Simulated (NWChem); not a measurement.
**CC2/cc-pCVDZ run of OCS (carbonyl sulfide)**

What is the vertical singlet–triplet gap of OCS (carbonyl sulfide) at CC2/cc-pCVDZ? 

The results are computed with NWChem 7.3.0.

**Experimental background.**

Microwave absorption spectroscopy gives ground-state bond lengths of $116 \pm 2$ pm for O–C and $156 \pm 3$ pm for C–S, quoted from earlier work [4]. These margins are unusually wide for microwave work on so small a molecule.

Laser-induced electron diffraction images the molecule within femtoseconds of ionization. For a cold beam of nearly pure ground-state OCS, a fit of scattering theory to the data gives $115 \pm 3$ pm for O–C and $155 \pm 4$ pm for C–S [4]. Both agree with the microwave values within the uncertainties. Freeing the O–S distance in the fit gives 270 pm, which the source takes as a linear molecule without sign of stretching [4].

Infrared spectroscopy of ices gives band positions for OCS in condensed surroundings. The C–O stretch lies at $2049\ \mathrm{cm^{-1}}$ in solid OCS on compact amorphous solid water at 10 K [2], and near $2040\ \mathrm{cm^{-1}}$ for OCS formed in irradiated CO:H$_2$S ice at 6 and 25 K [3]. In irradiated $^{13}$C$^{18}$O:CS$_2$ ice at 7 K, $^{18}$O$^{13}$CS is clearly identified at $1955\ \mathrm{cm^{-1}}$, whereas the $^{18}$OCS feature at $2009\ \mathrm{cm^{-1}}$ overlaps with C$_3$S$_2$ bands [3]. A band at $860\ \mathrm{cm^{-1}}$, seen when OCS and H atoms are codeposited on the water ice at 10 K, is assigned to the C–S stretch [2]. A harmonic calculation on the free molecule should place the C–O stretch higher, because anharmonicity lowers the fundamental by roughly $30\ \mathrm{cm^{-1}}$ and the ice lowers it further.

Infrared measurements in liquid argon give complexation enthalpies, from which energies for the isolated tetrel-bonded complexes are derived with large computed solvation, thermal and zero-point corrections: $-14.1 \pm 0.9$ kJ/mol with trimethylamine and $-13.6 \pm 1.2$ kJ/mol with dimethyl ether [1]. The difference lies within the uncertainties.

The experimental dipole moment, quoted from earlier work, is 0.715 D, described as pointing from O to S [1].

Sources

[1] "A Combined Experimental/Quantum-Chemical Study of Tetrel, Pnictogen, and Chalcogen Bonds of Linear Triatomic Molecules" (2021, doi:10.3390/molecules26226767)
[2] "Successive H-atom addition to solid OCS on compact amorphous solid water" (2021, arXiv:2109.02296)
[3] "Ice origins of OCS and chemistry of CS2-bearing ice mantles" (2024, arXiv:2410.07736)
[4] "Atomic-resolution imaging of carbonyl sulfide by laser-induced electron diffraction" (2019, arXiv:1905.03541)

This is context; the session makes no direct comparison.

## Step 1: The system as given

The species is OCS (3 atoms), meant as a singlet with charge 0. SMILES: `O=C=S`. The shape is that of a GFN2-xTB optimisation.

Bond lengths: O1–C2 1.154 Å, C2–S3 1.538 Å. Angles: O1–C2–S3 179.7°.

## Step 2: A single-point energy at CC2/cc-pCVDZ

mol.nw

```
echo
start mol
memory stack 880 mb heap 220 mb global 1100 mb

geometry units angstrom noautosym nocenter noautoz
   O      0.917690     0.682680     0.579560
   C      0.092740     0.066300     0.058350
   S     -1.010430    -0.748980    -0.637910
end

basis spherical bse
   O library cc-pCVDZ
   C library cc-pCVDZ
   S library cc-pCVDZ
end

scf
   maxiter 60
   direct
end

tce
   scf
   cc2
   freeze core 7
   maxiter 100
end

task tce energy
```

On the command line:

```sh
$ nwchem mol.nw > mol.out
```

Log:

```text
[...]
  functions       =    63
[...]
  wavefunction    = RHF
[...]
         Total SCF energy =   -510.291692571560
      One-electron energy =   -862.401379098338
      Two-electron energy =    271.921801095264
 Nuclear repulsion energy =     80.187885431514
        Time for solution =      8.4s
[...]
         Wavefunction type : Restricted Hartree-Fock
          No. of electrons :    30
[...]
         Spin multiplicity : singlet
[...]
```

Run time: 18 s. Hardware: 1 thread of AMD EPYC 7B13 (Zen 3), shared host; peak memory 0.43 GiB.

## Step 3: The triplet

cos.nw

```
start cos
title "COS cc2"
memory 2200 mb

geometry noautosym nocenter noautoz
 O        0.917690       0.682680       0.579560
 C        0.092740       0.066300       0.058350
 S       -1.010430      -0.748980      -0.637910
end

basis spherical bse
 O library cc-pCVDZ
 C library cc-pCVDZ
 S library cc-pCVDZ
end

scf
 nopen 2
 uhf
 maxiter 80
 direct
end

tce
 scf
 cc2
 freeze core 7
 maxiter 100
end

task tce energy
```

On the command line:

```sh
$ nwchem cos.nw > cos.out
```

Log:

```text
[...]
  functions       =    63
[...]
  wavefunction    = UHF
[...]
         Total SCF energy =   -510.122788629184
      One electron energy =   -862.255228888751
      Two electron energy =    271.944554828054
 Nuclear repulsion energy =     80.187885431514
                       Sz =      1.0000
                 Sz(Sz+1) =      2.0000
                      S^2 =      2.0244
[...]
         Wavefunction type : Unrestricted Hartree-Fock
          No. of electrons :    30
[...]
         Spin multiplicity : triplet
[...]
```

It took 29 s on 1 thread of AMD EPYC 7B13 (Zen 3), shared host; peak memory 0.47 GiB.

## Step 4: What came out

Level: CC2/cc-pCVDZ, 7 core orbitals frozen.

| quantity | value |
| --- | --- |
| singlet: ground-state or mean-field energy | -510.74433 Eh |
| singlet: HOMO energy (Hartree–Fock orbitals) | -11.42 eV |
| singlet: LUMO energy (Hartree–Fock orbitals) | 3.52 eV |
| singlet: HOMO–LUMO gap (Hartree–Fock orbitals) | 14.94 eV |
| singlet: correlation energy (7 core orbitals frozen) | -452.6 mEh |
| triplet: ground-state or mean-field energy | -510.52560 Eh |
| triplet: HOMO energy (Hartree–Fock orbitals) (highest over α and β) | -6.87 eV |
| triplet: LUMO energy (Hartree–Fock orbitals) (lowest over α and β) | -1.17 eV |
| triplet: correlation energy (7 core orbitals frozen) | -402.8 mEh |
| triplet: ⟨S²⟩ of the reference determinant | 2.024 |
| vertical energy of the triplet above the singlet | 5.952 eV |

In words: At this shape the triplet lies 5.95 eV (574 kJ/mol) above the singlet. Mulliken charges (triplet) run from -0.16 on O1 to +0.21 on S3.
